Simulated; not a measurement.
**OH (SMILES [OH]) at UB3LYP/6-31G(d) (spherical functions)**

What is the vertical doublet–quartet gap of OH at UB3LYP/6-31G* (spherical functions)? 

The calculation is run with an electronic-structure code.

28 further runs of the same task are left out: 28 set aside as unsound or not needed.

**What is known from experiment.**

The best established values for the free radical concern the A ²Σ⁺–X ²Π transition. Comb-referenced laser-induced fluorescence on a cold molecular beam puts the v = 0 origin of A at 971954529.2 MHz for ¹⁶OH and at 973940524.8 MHz for ¹⁶OD, the latter with errors of 0.021 and 0.062 MHz [1]. These are origins of an effective Hamiltonian written in N². The stretch is softer in A than in X, so zero-point energy lowers the origin by roughly 280 cm⁻¹ in OH and 200 cm⁻¹ in OD relative to the difference between the potential minima.

For OD, a fit to earlier term values gives 32528.873 cm⁻¹, counted from the lowest X level [2]. This is about 42 cm⁻¹ above the beam value because the zero of energy differs.

The rotational constants of A (v = 0) are 508601.5809 ± 0.0053 MHz for OH and 271124.841 ± 0.013 MHz for OD [1]. For X (v = 0), a global fit from earlier work gives 555661.4693 and 296158.6891 MHz [1], while another set based on earlier data has 18.5504 and 9.8831 cm⁻¹ [2]. The two OH values differ by about 0.016 cm⁻¹, probably through the form of the Hamiltonian. The spin-orbit constant of X in OH, also from earlier data, is −139.0746 cm⁻¹ [2].

Hyperfine constants of A (v = 0) come from fits that join the beam lines to earlier splittings. For the proton, b_F is 772.077 ± 0.026 MHz and c is 161.732 ± 0.068 MHz; for the deuteron they are 118.468 ± 0.020 and 24.863 ± 0.056 MHz, with eQq₀ = 0.277 ± 0.026 MHz [1]. The ratios of H to D, near 6.5, are those expected from the nuclear moments.

The D ²Σ⁻ state was measured by vacuum-ultraviolet Fourier-transform absorption in discharges through water vapour and helium. Counted from the lowest X level, its v = 0 and v = 1 origins are 81798.3457 ± 0.0084 and 84361.745 ± 0.033 cm⁻¹ in OH, and 81904.8700 ± 0.0092 and 83813.5024 ± 0.0059 cm⁻¹ in OD [2]. The vibrational intervals are thus 2563.40 and 1908.63 cm⁻¹. In OD, B is 8.22893 ± 0.00045 cm⁻¹ for v = 0 and 8.0568 ± 0.0059 cm⁻¹ for v = 1 [2].

Matrix values are less direct. The OH stretch lies at 3548.5 cm⁻¹ in irradiated, carbon-doped solid argon at 10 K [4]. A harmonic frequency for the free radical should be roughly 190 cm⁻¹ higher, mostly through anharmonicity, with some 20 cm⁻¹ due to the matrix. In solid neon at 7 K, OH from photolysed trace water shows sharp lines at 308 and 283 nm [3], which match the 0–0 and 1–0 bands of A–X.

The most doubtful value for structural comparison is B = 15.201 ± 0.014 cm⁻¹ for D (v = 0) in OH, a locally perturbed level fitted with higher-order terms [2]. It is about two per cent below what mass scaling from OD gives.

Sources

[1] "Precision spectra of $A\, ^2\Sigma^+,v'=0 \leftarrow X\, ^2\Pi_{3/2},v''=0,J''=3/2$ transitions in $^{16}$OH and $^{16}$OD" (2018, arXiv:1805.10194)
[2] "High-resolution one-photon absorption spectroscopy of the $D\,{}^2\Sigma^- \leftarrow X\,{}^2\Pi$ system of radical OH and OD" (2017, arXiv:1709.02509)
[3] "Can neutral and ionized PAHs be carriers of the UV extinction bump and the diffuse interstellar bands?" (2011, arXiv:1108.2972)
[4] "Laboratory experiments on the low temperature formation of carbonaceous grains in the ISM" (2017, arXiv:1710.08445)

The runs below aren't set against these values.

## 1. The molecule

The species is OH (2 atoms), meant as a doublet with charge 0. SMILES: `[OH]`. Geometry: relaxed at PBE0-D4/def2-TZVP.

Bond lengths: O1–H2 0.973 Å.

## 2. The energy at UB3LYP/6-31G(d) (spherical functions)

Contents of run.yaml:

```yaml
crystal:
  periodic: [false, false, false]
  atoms:
    - {symbol: O, position_ang: [0.415880, -0.133150, 0.214550]}
    - {symbol: H, position_ang: [-0.415880, 0.133150, -0.214550]}
basis:
  gaussian:
    orbitals: 6-31G_st_-spherical.json
magnetization:
  spin_polarized: true
  initial_magnetization: 1
hamiltonian:
  xc: {name: B3LYP}
accuracy: high
output: {orbitals: {seedname: orbitals}}
```

The basis set 6-31G* is read from a file made from the Basis Set Exchange's data (not shown).

Started as:

```
$ dft run run.yaml --threads 1 --pin off --max-ram 3480MiB --events-out events.jsonl --progress --plain --runs-dir runs
```

Output:

```text
Warning: RAYON_NUM_THREADS=1 ignored (pool sized by the plan → 1); use --threads N
Functional definition: B3LYP
  name "B3LYP"
  parameter a0 = 0.2
  parameter ax = 0.72
  parameter ac = 0.81
  exchange = (1 - a0 - ax)*slater_x + ax*b88_x + a0*exact_x
  correlation = (1 - ac)*vwn_rpa_c + ac*lyp_c
241 factors; integrals over basis functions are off by at most 3.1e-9 eV
mean field evaluation 1: about -2059.4111 eV, gradient 1.7e1 eV
mean field evaluation 2: about -2059.1472 eV, gradient 1.9e1 eV
mean field evaluation 4: about -2060.4867 eV, gradient 3.1e-1 eV
mean field evaluation 8: about -2060.4857 eV, gradient 1.7e-3 eV
mean field evaluation 16: about -2060.4857 eV, gradient 3.5e-8 eV
mean field -2060.48567959 eV, -75.7214520774 hartree, gradient 3.5e-8 eV, S^2 0.751905; 0 other end points of the search recorded, 0 dependent functions left out
reference -2060.48569512 eV, -75.7214526482 hartree; 5, 4 occupied and 11, 12 virtual orbitals, 241 factors
Total energy: -2060.48569512 eV, -75.7214526482 hartree
```

Run time: 0.47 s. Hardware: 1 thread of Arm Neoverse V2, shared host.

## 3. The quartet, same level

Contents of molecule.yaml:

```yaml
crystal:
  periodic: [false, false, false]
  atoms:
    - symbol: O
      position_ang: [0.415880, -0.133150, 0.214550]
    - symbol: H
      position_ang: [-0.415880, 0.133150, -0.214550]
basis:
  gaussian:
    orbitals: 6-31G_st_-spherical.json
magnetization:
  spin_polarized: true
  initial_magnetization: 3
hamiltonian:
  xc: {name: B3LYP}
accuracy: high
output:
  orbitals: {seedname: orbitals}
```

The basis set 6-31G* is read from a file made from the Basis Set Exchange's data (not shown).

Started as:

```
$ dft run molecule.yaml --threads 1 --pin off --max-ram 3480MiB --events-out events.jsonl --progress --plain --runs-dir runs
```

Output:

```text
Warning: RAYON_NUM_THREADS=1 ignored (pool sized by the plan → 1); use --threads N
Functional definition: B3LYP
  name "B3LYP"
  parameter a0 = 0.2
  parameter ax = 0.72
  parameter ac = 0.81
  exchange = (1 - a0 - ax)*slater_x + ax*b88_x + a0*exact_x
  correlation = (1 - ac)*vwn_rpa_c + ac*lyp_c
241 factors; integrals over basis functions are off by at most 3.1e-9 eV
mean field evaluation 1: about -2051.8230 eV, gradient 6.0e0 eV
mean field evaluation 2: about -2052.0252 eV, gradient 2.8e0 eV
mean field evaluation 4: about -2052.0552 eV, gradient 1.2e-1 eV
mean field evaluation 8: about -2052.0533 eV, gradient 2.0e-3 eV
mean field -2052.05330989 eV, -75.4115682067 hartree, gradient 4.9e-8 eV, S^2 3.752236; 0 other end points of the search recorded, 0 dependent functions left out
reference -2052.05333154 eV, -75.4115690022 hartree; 6, 3 occupied and 10, 13 virtual orbitals, 241 factors
Total energy: -2052.05333154 eV, -75.4115690022 hartree
```

It took 0.4 s on 1 thread of Arm Neoverse V2, shared host.

## 4. Summary of results

Level: UB3LYP/6-31G* (spherical functions).

| quantity | value |
| --- | --- |
| doublet: total energy | -75.72145 Eh |
| doublet: HOMO energy (highest over α and β) | -8.20 eV |
| doublet: LUMO energy (lowest over α and β) | -4.16 eV |
| doublet: ⟨S²⟩ | 0.752 |
| quartet: total energy | -75.41157 Eh |
| quartet: HOMO energy (highest over α and β) | -0.91 eV |
| quartet: ⟨S²⟩ | 3.752 |
| vertical energy of the quartet above the doublet | 8.432 eV |

**Reading.** At this shape the quartet lies 8.43 eV (194 kcal/mol) above the doublet.
